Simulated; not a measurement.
# PH+ (doublet): one geometry, many settings

What do other methods and options give for PH+ (doublet) at this geometry, and how long do they take?

Program: an electronic-structure code, Gaussian basis. Level of theory: the settings change from run to run. These are calculated values, not measurements.

8 further runs of the same task are left out: 2 that didn't finish, 6 set aside as unsound or not needed.

## 1. What is computed

The geometry is a PBE0/def2-TZVP stationary point (not a proven minimum).

2 atoms, charge 1, spin multiplicity 2.

Atoms are counted from 1 here; the program's logs count them from 0.

Bond lengths: P1–H2 1.434 Å.

## 2. CCSDT/6-31G*

Contents of in.yaml:

```yaml
crystal:
  periodic: [false, false, false]
  atoms:
    - {symbol: P, position_ang: [0.000000, 0.000000, 0.000000]}
    - {symbol: H, position_ang: [0.000000, 0.000000, 1.434200]}
basis:
  gaussian: {orbitals: "6-31G*"}
total_charge: 1
magnetization: {spin_polarized: true, initial_magnetization: 1}
hamiltonian: {xc: {name: PBE}}
correlation: {method: ccsdt, electrons: outside_noble_gas}
accuracy: high
```

The run is started by

```sh
$ dft run in.yaml --threads 1 --pin off --events-out ev --progress --plain --max-ram 2393MiB
```

The program printed:

```text
Functional definition: PBE
  name "PBE"
  cite "Perdew, Burke & Ernzerhof, Phys. Rev. Lett. 77, 3865 (1996) doi:10.1103/PhysRevLett.77.3865"
  parent pbe
  parameter kappa = 0.804
  parameter beta = 0.06672455060314922
  exchange = pbe_x(kappa = kappa, mu = beta*pi^2/3)
  correlation = pbe_c(beta = beta)
315 factors; integrals over basis functions are off by at most 3.4e-9 eV
mean field evaluation 1: about -9287.3042 eV, gradient 7.3e0 eV
mean field evaluation 2: about -9287.2983 eV, gradient 7.3e0 eV
mean field evaluation 4: about -9287.7228 eV, gradient 3.1e-1 eV
mean field evaluation 8: about -9287.7234 eV, gradient 4.9e-3 eV
mean field evaluation 16: about -9287.7234 eV, gradient 3.2e-7 eV
mean field evaluation 32: about -9287.6917 eV, gradient 5.4e-1 eV
mean field -9287.72335647 eV, -341.3175379053 hartree, gradient 3.7e-9 eV, S^2 0.753015; 6 other end points of the search recorded, 0 dependent functions left out
5 core orbitals not correlated: weight in the atoms' cores, before any rotation towards them, 1.000 or more for the frozen orbitals, at most 0.000 for the correlated occupied ones
reference -9276.38909507 eV, -340.9010114816 hartree; 3, 2 occupied and 13, 14 virtual orbitals, 315 factors
second order -1.79616456 eV of doubles, -0.09272607 eV of singles
cycle   1  -2.28482664 eV  change   -4.0e-1 eV  update   5.3e-2
cycle   2  -2.51573347 eV  change   -2.3e-1 eV  update   2.4e-2
cycle   3  -2.53106624 eV  change   -1.5e-2 eV  update   6.6e-3
cycle   4  -2.53324864 eV  change   -2.2e-3 eV  update   2.2e-3
cycle   5  -2.53193976 eV  change    1.3e-3 eV  update   9.9e-4
cycle   6  -2.53235008 eV  change   -4.1e-4 eV  update   3.7e-4
cycle   7  -2.53248662 eV  change   -1.4e-4 eV  update   1.0e-4
cycle   8  -2.53242295 eV  change    6.4e-5 eV  update   3.4e-5
cycle   9  -2.53242820 eV  change   -5.3e-6 eV  update   1.4e-5
cycle  10  -2.53243558 eV  change   -7.4e-6 eV  update   6.1e-6
cycle  11  -2.53243614 eV  change   -5.6e-7 eV  update   2.5e-6
cycle  12  -2.53243563 eV  change    5.1e-7 eV  update   7.1e-7
cycle  13  -2.53243583 eV  change   -2.0e-7 eV  update   2.2e-7
cycle  14  -2.53243596 eV  change   -1.3e-7 eV  update   6.5e-8
cycle  15  -2.53243594 eV  change    1.7e-8 eV  update   2.7e-8
cycle  16  -2.53243596 eV  change   -2.1e-8 eV  update   1.7e-8
cycle  17  -2.53243596 eV  change    5.4e-9 eV  update   1.6e-8
cycle  18  -2.53243596 eV  change  -6.9e-10 eV  update   6.8e-9
cycle  19  -2.53243596 eV  change   -1.9e-9 eV  update   2.3e-9
cycle  20  -2.53243596 eV  change  -3.1e-10 eV  update  6.9e-10
cycle  21  -2.53243596 eV  change  -1.8e-11 eV  update  2.8e-10
Total energy: -9278.92153103 eV, -340.9940767866 hartree
```

Run time: 7 s. Hardware: 1 thread of AMD EPYC, shared host.

From the report: ⟨S²⟩ of the determinant 0.753 (pure doublet: 0.75); correlation -2.5324 eV; T1 0.011; largest double amplitude 0.09. The orbitals are Kohn-Sham ones, so correlation energy and T1 don't compare with those on Hartree-Fock orbitals.

## 3. CCSDT(Q)/B on UHF/cc-pVTZ

Contents of in.yaml:

```yaml
crystal:
  periodic: [false, false, false]
  atoms:
    - {symbol: P, position_ang: [0.000000, 0.000000, 0.000000]}
    - {symbol: H, position_ang: [0.000000, 0.000000, 1.434200]}
basis:
  gaussian: {orbitals: cc-pVTZ}
total_charge: 1
magnetization: {spin_polarized: true, initial_magnetization: 1}
correlation: {method: ccsdt_q_b, electrons: outside_noble_gas}
scf: {omitted_lower_state_checks: [cluster_reference]}
```

The command is unchanged.

The program printed:

```text
Functional definition: HF
  name "HF"
  cite "Fock, Z. Phys. 61, 126 (1930) doi:10.1007/BF01340294"
  parent pbe
  exchange = exact_x
  correlation = 0
these checks for a lower state are left out or cut short: cluster_reference
505 factors; integrals over basis functions are off by at most 2.2e-7 eV
mean field evaluation 1: about -9277.1777 eV, gradient 6.0e0 eV
mean field evaluation 2: about -9277.1786 eV, gradient 6.0e0 eV
mean field evaluation 4: about -9277.5173 eV, gradient 5.3e-1 eV
mean field evaluation 8: about -9277.5219 eV, gradient 8.4e-4 eV
mean field evaluation 16: about -9277.5222 eV, gradient 6.3e-2 eV
mean field evaluation 32: about -9277.5240 eV, gradient 3.4e-1 eV
mean field evaluation 64: about -9277.5223 eV, gradient 8.1e-6 eV
mean field -9277.52230601 eV, -340.9426562153 hartree, gradient 8.1e-6 eV, S^2 0.793112; 6 other end points of the search recorded, 0 dependent functions left out
5 core orbitals not correlated: weight in the atoms' cores, before any rotation towards them, 1.000 or more for the frozen orbitals, at most 0.000 for the correlated occupied ones
reference -9277.52230601 eV, -340.9426562153 hartree; 3, 2 occupied and 40, 41 virtual orbitals, 505 factors
second order -2.41349005 eV of doubles, -0.00000000 eV of singles
cycle   1  -2.87970393 eV  change   -4.7e-1 eV  update   6.2e-2
cycle   2  -3.21752319 eV  change   -3.4e-1 eV  update   3.2e-2
cycle   3  -3.22657238 eV  change   -9.0e-3 eV  update   1.2e-2
cycle   4  -3.23921030 eV  change   -1.3e-2 eV  update   8.5e-3
cycle   5  -3.24379207 eV  change   -4.6e-3 eV  update   5.5e-3
cycle   6  -3.24339243 eV  change    4.0e-4 eV  update   2.7e-3
cycle   7  -3.24609041 eV  change   -2.7e-3 eV  update   1.6e-3
cycle   8  -3.24620774 eV  change   -1.2e-4 eV  update   1.0e-3
cycle   9  -3.24546218 eV  change    7.5e-4 eV  update   7.4e-4
cycle  10  -3.24633209 eV  change   -8.7e-4 eV  update   4.8e-4
cycle  11  -3.24645445 eV  change   -1.2e-4 eV  update   2.6e-4
cycle  12  -3.24624779 eV  change    2.1e-4 eV  update   1.3e-4
cycle  13  -3.24613246 eV  change    1.2e-4 eV  update   4.4e-5
cycle  14  -3.24617063 eV  change   -3.8e-5 eV  update   1.9e-5
cycle  15  -3.24618696 eV  change   -1.6e-5 eV  update   7.2e-6
cycle  16  -3.24618875 eV  change   -1.8e-6 eV  update   3.2e-6
cycle  17  -3.24618810 eV  change    6.6e-7 eV  update   1.7e-6
cycle  18  -3.24618722 eV  change    8.7e-7 eV  update   9.3e-7
cycle  19  -3.24618786 eV  change   -6.3e-7 eV  update   4.6e-7
cycle  20  -3.24618848 eV  change   -6.2e-7 eV  update   2.0e-7
perturbative correction -0.00198746 eV, -0.0000730379 hartree
Total energy: -9280.77048195 eV, -341.0620244793 hartree
Checks for a lower state left out: cluster_reference
```

Wall time 24 s (1 thread of AMD EPYC, shared host).

From the report: ⟨S²⟩ of the determinant 0.793 (pure doublet: 0.75); correlation -3.2482 eV; T1 0.036; largest double amplitude 0.08.

## 4. HF/x2c-TZVPPall

Contents of in.yaml:

```yaml
crystal:
  periodic: [false, false, false]
  atoms:
    - {symbol: P, position_ang: [0.000000, 0.000000, 0.000000]}
    - {symbol: H, position_ang: [0.000000, 0.000000, 1.434200]}
basis:
  gaussian: {orbitals: x2c-TZVPPall}
total_charge: 1
magnetization: {spin_polarized: true, initial_magnetization: 1}
hamiltonian: {xc: hf}
output: {orbitals: {seedname: orbitals}}
```

Launched as before.

The program printed:

```text
Functional definition: HF
  name "HF"
  cite "Fock, Z. Phys. 61, 126 (1930) doi:10.1007/BF01340294"
  parent pbe
  exchange = exact_x
  correlation = 0
401 factors; their error is unknown
mean field evaluation 1: about -9299.1424 eV, gradient 6.4e0 eV
mean field evaluation 2: about -9299.4393 eV, gradient 2.1e0 eV
mean field evaluation 4: about -9299.4904 eV, gradient 2.0e-1 eV
mean field evaluation 8: about -9299.6022 eV, gradient 3.6e-4 eV
mean field evaluation 16: about -9299.5853 eV, gradient 5.8e-1 eV
mean field evaluation 32: about -9299.4913 eV, gradient 1.4e-3 eV
mean field evaluation 64: about -9299.6014 eV, gradient 5.3e-2 eV
mean field evaluation 96: about -9299.6022 eV, gradient 3.6e-6 eV
mean field -9299.60232752 eV, -341.7540820394 hartree, gradient 2.9e-6 eV, S^2 0.779071; 3 other end points of the search recorded, 0 dependent functions left out
reference -9299.60232752 eV, -341.7540820394 hartree; 8, 7 occupied and 48, 49 virtual orbitals, 401 factors
Total energy: -9299.60232752 eV, -341.7540820394 hartree
Relativity: scalar
```

Run time: 5.5 s. Hardware: 1 thread of AMD EPYC, shared host.

From the report: ⟨S²⟩ of the determinant 0.779 (pure doublet: 0.75).

## 5. BCCD on ROHF/6-31++G**

Contents of in.yaml:

```yaml
crystal:
  periodic: [false, false, false]
  atoms:
    - {symbol: P, position_ang: [0.000000, 0.000000, 0.000000]}
    - {symbol: H, position_ang: [0.000000, 0.000000, 1.434200]}
basis:
  gaussian: {orbitals: "6-31++G**"}
total_charge: 1
magnetization: {spin_polarized: false, initial_magnetization: 1}
correlation: {method: bccd, electrons: outside_noble_gas}
accuracy: high
scf: {lower_state_search: off}
output: {forces: true}
```

Launched as before.

The program printed:

```text
Functional definition: HF
  name "HF"
  cite "Fock, Z. Phys. 61, 126 (1930) doi:10.1007/BF01340294"
  parent pbe
  exchange = exact_x
  correlation = 0
these checks for a lower state are left out or cut short: starts, cluster_reference, orbital_swaps, neighbouring_geometries, increment
440 factors; integrals over basis functions are off by at most 4.1e-9 eV
mean field evaluation 1: about -9276.3850 eV, gradient 5.7e0 eV
mean field evaluation 2: about -9276.3876 eV, gradient 5.7e0 eV
mean field evaluation 4: about -9276.5634 eV, gradient 2.2e-1 eV
mean field evaluation 8: about -9276.5636 eV, gradient 5.7e-5 eV
mean field -9276.56362195 eV, -340.9074252260 hartree, gradient 2.8e-8 eV, S^2 0.750000; 0 other end points of the search recorded, 0 dependent functions left out
5 core orbitals not correlated: weight in the atoms' cores, before any rotation towards them, 1.000 or more for the frozen orbitals, at most 0.000 for the correlated occupied ones
reference -9276.56362195 eV, -340.9074252260 hartree; 3, 2 occupied and 21, 22 virtual orbitals, 440 factors
second order -1.91898244 eV of doubles, -0.07180808 eV of singles
cycle   1  -2.43869226 eV  change   -4.5e-1 eV  update   5.4e-2
cycle   2  -2.62565648 eV  change   -1.9e-1 eV  update   2.2e-2
cycle   3  -2.63691440 eV  change   -1.1e-2 eV  update   6.2e-3
cycle   4  -2.63881377 eV  change   -1.9e-3 eV  update   1.6e-3
cycle   5  -2.63844272 eV  change    3.7e-4 eV  update   6.1e-4
cycle   6  -2.63826983 eV  change    1.7e-4 eV  update   2.2e-4
cycle   7  -2.63840322 eV  change   -1.3e-4 eV  update   5.3e-5
cycle   8  -2.63836390 eV  change    3.9e-5 eV  update   1.7e-5
cycle   9  -2.63837171 eV  change   -7.8e-6 eV  update   7.5e-6
cycle  10  -2.63837365 eV  change   -1.9e-6 eV  update   2.5e-6
cycle  11  -2.63837383 eV  change   -1.8e-7 eV  update   5.7e-7
cycle  12  -2.63837359 eV  change    2.4e-7 eV  update   1.4e-7
cycle  13  -2.63837362 eV  change   -2.7e-8 eV  update   4.5e-8
cycle  14  -2.63837367 eV  change   -4.7e-8 eV  update   2.0e-8
cycle  15  -2.63837365 eV  change    1.0e-8 eV  update   1.3e-8
cycle  16  -2.63837365 eV  change    9.7e-9 eV  update   3.7e-8
cycle  17  -2.63837364 eV  change    3.1e-9 eV  update   1.4e-8
cycle  18  -2.63837364 eV  change   6.3e-10 eV  update   4.0e-9
cycle  19  -2.63837364 eV  change   3.8e-10 eV  update   1.6e-9
cycle  20  -2.63837364 eV  change   6.6e-11 eV  update  5.5e-10
the calculation of the forces begins
Total energy: -9279.20199559 eV, -341.0043836690 hartree
Atom 0 at     0.000000     0.000000     0.000000 Å, force    -0.000000     0.000000     0.310911 eV/Å
Atom 1 at     0.000000     0.000000     1.434200 Å, force     0.000000    -0.000000    -0.310911 eV/Å
Dipole moment:    -0.000000    -0.000000     0.138588 e Å
Checks for a lower state left out: starts, cluster_reference, orbital_swaps, neighbouring_geometries, increment
```

Run time: 4.7 s. Hardware: 1 thread of AMD EPYC, shared host.

From the report: correlation -2.6384 eV; largest double amplitude 0.07.

## 6. CCSDT(Q)/B/pcseg-2

Contents of in.yaml:

```yaml
crystal:
  periodic: [false, false, false]
  atoms:
    - {symbol: P, position_ang: [0.000000, 0.000000, 0.000000]}
    - {symbol: H, position_ang: [0.000000, 0.000000, 1.434200]}
basis:
  gaussian: {orbitals: pcseg-2}
total_charge: 1
magnetization: {spin_polarized: true, initial_magnetization: 1}
hamiltonian: {xc: {name: PBE0}}
correlation: {method: ccsdt_q_b, electrons: outside_noble_gas, diis_vectors: 2}
scf: {omitted_lower_state_checks: [cluster_reference]}
```

The command is unchanged.

The program printed:

```text
Functional definition: PBE0
  name "PBE0"
  cite "Adamo & Barone, J. Chem. Phys. 110, 6158 (1999) doi:10.1063/1.478522"
  cite "Perdew, Burke & Ernzerhof, Phys. Rev. Lett. 77, 3865 (1996) doi:10.1103/PhysRevLett.77.3865"
  parent pbe
  parameter a = 0.25
  parameter kappa = 0.804
  parameter beta = 0.06672455060314922
  exchange = (1 - a)*pbe_x(kappa = kappa, mu = beta*pi^2/3) + a*exact_x
  correlation = pbe_c(beta = beta)
these checks for a lower state are left out or cut short: cluster_reference
537 factors; integrals over basis functions are off by at most 1.9e-7 eV
mean field evaluation 1: about -9289.1096 eV, gradient 8.0e0 eV
mean field evaluation 2: about -9289.1070 eV, gradient 8.0e0 eV
mean field evaluation 4: about -9289.4744 eV, gradient 4.7e-1 eV
mean field evaluation 8: about -9289.4757 eV, gradient 4.9e-3 eV
mean field evaluation 16: about -9288.4445 eV, gradient 4.8e0 eV
mean field -9289.47566585 eV, -341.3819340872 hartree, gradient 9.2e-6 eV, S^2 0.755311; 2 other end points of the search recorded, 0 dependent functions left out
5 core orbitals not correlated: weight in the atoms' cores, before any rotation towards them, 1.000 or more for the frozen orbitals, at most 0.000 for the correlated occupied ones
reference -9277.19336648 eV, -340.9305679107 hartree; 3, 2 occupied and 40, 41 virtual orbitals, 537 factors
second order -2.44348110 eV of doubles, -0.06861829 eV of singles
cycle   1  -2.93234661 eV  change   -4.2e-1 eV  update   5.6e-2
cycle   2  -3.22389162 eV  change   -2.9e-1 eV  update   2.6e-2
cycle   3  -3.22601052 eV  change   -2.1e-3 eV  update   7.1e-3
cycle   4  -3.23501383 eV  change   -9.0e-3 eV  update   3.5e-3
cycle   5  -3.23330237 eV  change    1.7e-3 eV  update   1.5e-3
cycle   6  -3.23196228 eV  change    1.3e-3 eV  update   7.9e-4
cycle   7  -3.23073859 eV  change    1.2e-3 eV  update   4.2e-4
cycle   8  -3.23068321 eV  change    5.5e-5 eV  update   1.6e-4
cycle   9  -3.23062132 eV  change    6.2e-5 eV  update   7.9e-5
cycle  10  -3.23060668 eV  change    1.5e-5 eV  update   4.0e-5
cycle  11  -3.23059260 eV  change    1.4e-5 eV  update   2.0e-5
cycle  12  -3.23058523 eV  change    7.4e-6 eV  update   1.3e-5
cycle  13  -3.23057737 eV  change    7.9e-6 eV  update   6.7e-6
cycle  14  -3.23057682 eV  change    5.5e-7 eV  update   3.7e-6
cycle  15  -3.23057588 eV  change    9.4e-7 eV  update   2.2e-6
cycle  16  -3.23057664 eV  change   -7.7e-7 eV  update   9.4e-7
cycle  17  -3.23057691 eV  change   -2.7e-7 eV  update   5.2e-7
cycle  18  -3.23057739 eV  change   -4.8e-7 eV  update   3.1e-7
cycle  19  -3.23057747 eV  change   -8.1e-8 eV  update   1.7e-7
perturbative correction -0.00190168 eV, -0.0000698854 hartree
Total energy: -9280.42584563 eV, -341.0493593284 hartree
Checks for a lower state left out: cluster_reference
```

It took 38 s on 1 thread of AMD EPYC, shared host.

From the report: ⟨S²⟩ of the determinant 0.755 (pure doublet: 0.75); correlation -3.2325 eV; T1 0.009; largest double amplitude 0.08. The orbitals are Kohn-Sham ones, so correlation energy and T1 don't compare with those on Hartree-Fock orbitals.

## 7. The runs in one table

Where basis and cores are those of an earlier FCI/cc-pVTZ run (-9280.7698 eV), and the state is the same kind, the miss against it is given.

| level | correlated | functions | energy (eV) | from FCI (meV) | time |
| --- | --- | --- | --- | --- | --- |
| CCSDT/6-31G* (on PBE orbitals) | outside noble gas | 21 | -9278.9215 |  | 7 s |
| CCSDT(Q)/B on UHF/cc-pVTZ | outside noble gas | 48 | -9280.7705 | -0.7 | 24 s |
| HF/x2c-TZVPPall |  | 56 | -9299.6023 |  | 5.5 s |
| BCCD on ROHF/6-31++G** | outside noble gas | 29 | -9279.2020 |  | 4.7 s |
| CCSDT(Q)/B/pcseg-2 (on PBE0 orbitals) | outside noble gas | 48 | -9280.4258 |  | 38 s |

## 8. Summary of results

```
quantity                                        value
    runs                                            5
quickest                BCCD on ROHF/6-31++G**, 4.7 s
 slowest  CCSDT(Q)/B/pcseg-2 (on PBE0 orbitals), 38 s
```

In words: Total energies in different bases, with other cores or another treatment of relativity can't be set against each other. CCSDT(Q)/B/pcseg-2 (on PBE0 orbitals) took 8 times as long as BCCD on ROHF/6-31++G**; the jobs differ in more than the method.
